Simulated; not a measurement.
Consider the following.

Ge:
```yaml
crystal:
  lattice:
    - [0.00000, 2.88084, 2.88084]
    - [2.88084, 0.00000, 2.88084]
    - [2.88084, 2.88084, 0.00000]
  atoms:
    - { symbol: Ge, position: [0.00000, 0.00000, 0.00000] }
    - { symbol: Ge, position: [0.25000, 0.25000, 0.25000] }
```

This is the PBE-relaxed structure.

Problem. All from PBE (plane waves, PAW), unless another level is named. Estimate the electronic character.

Solution. no gap, with almost no states at the Fermi level (zero-gap or semimetallic).

Problem. And the gap with spin–orbit coupling?

Solution. none (metallic).

Space group Fd-3m (diamond). Symmetry was held in the PBE relaxation. The measured gap is 0.79 eV (static lattice; measured zero-point renormalisation of 52 meV added back; as given in Anna Miglio, Véronique Brousseau-Couture, Emile Godbout et al., npj Computational Materials (2020), arXiv:2011.12765), which this level misses. Scalar-relativistic: spin–orbit coupling is off unless named, which matters more the heavier the elements.

Potentials: the earlier of the program's two PAW sets.
